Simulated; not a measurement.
hcp Co, relaxed (plane waves) with several density functionals, some with dispersion corrections or non-local correlation. Each gives its own volume and its own bulk modulus:

```tsv
level	V0 (Å³/atom)	bulk modulus B0 (GPa)	ln V0	ln B0
PBEsol-D3(BJ)	10.113	260.1	2.3138	5.5611
r²SCAN-D4	10.547	227.9	2.3558	5.4289
PBE	10.862	215.2	2.3853	5.3716
rVV10	11.016	211.2	2.3993	5.3528
revPBE	11.079	202.4	2.4051	5.3102
BLYP	11.354	188.9	2.4296	5.2412
```

Fit a straight line to ln B0 against ln V0. What does it predict for PBEsol, whose volume is 10.373 Å³/atom?

With x = ln V0 and y = ln B0: means 2.38148 and 5.37763; Σ(Δx Δy) = -0.02236, Σ(Δx²) = 0.008446, so the slope is -2.65. At x = 2.3392 the line gives y = 5.37763 + (-2.65) × (2.3392 − 2.38148) = 5.4897, or 242.2 GPa. The run with PBEsol gives 242.0 GPa, -0.1 % from the line. The rows used scatter about it by up to 2.3 %, while the largest value lies 38 % above the smallest. For comparison, PBE's own equation of state has B′ = 4.4, the slope −d ln B/d ln V at a fixed functional; the two needn't agree, since functionals also differ at one volume.

Measured: 193 GPa (measured, zero-point energy and finite temperature contributions removed, our sources range from 193 to 198; as tabulated in doi:10.1021/acs.jctc.3c00612).

Spin-polarised runs: PBEsol-D3(BJ) (parallel moments), PBEsol (parallel moments), r²SCAN-D4 (parallel moments), PBE (parallel moments), rVV10 (parallel moments), revPBE (parallel moments), BLYP (parallel moments).

The program's density-functional and Hartree–Fock values are scalar-relativistic unless marked +SOC, with PAW data made under PBE.

The program is a first-principles code.
